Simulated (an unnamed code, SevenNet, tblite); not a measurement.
## Zinc-blende CuI, lattice parameter a

Reference value: 6.053 ± 0.003 Å (measured, temperature not stated, no zero-point or thermal correction, our sources range from 6.044 to 6.054; as tabulated in arXiv:2305.18931).

```
level (code)           value (Å)  difference (%)
---------------------  ---------  --------------
IPEA1-xTB (tblite)         6.262           +3.45
SevenNet-0                 6.054           +0.02
LDA (unnamed code)               5.862           -3.16
PBE (unnamed code)               6.079           +0.43
PBE-D4 (unnamed code)            5.971           -1.35
HSE06 (unnamed code)             6.094           +0.68
Hartree–Fock (unnamed code)      6.638           +9.66
```

Leaving aside IPEA1-xTB (doubt noted below): The reference's temperature isn't stated, so close values are not ranked against it. Off by more than 1.25 %, or 1.75 % on the side where a correction would as a rule narrow the miss (bounds picked here): Hartree–Fock (+9.66 %), LDA (-3.16 %).

The reference isn't brought to a static lattice, while the calculations are for one, so the differences are not the levels' errors alone. A static lattice is as a rule a little smaller than the measured one.  IPEA1-xTB: this parameter set was refitted to ionisation energies, not structures. IPEA1-xTB: the run uses a supercell at the zone centre in place of a k mesh. Hartree–Fock: the run kept the zinc-blende structure, and the level leaves out electron correlation, dispersion included. Cutoffs and k meshes differ between the levels. The unnamed code's density-functional and Hartree–Fock values are scalar-relativistic unless marked +SOC, with PAW data made under PBE.

Machine-learned potentials (SevenNet-0) are trained on DFT data: a solid inside that data is no test of them.

Differences are worked out from the printed values.

The unnamed code is a program for electronic structure.
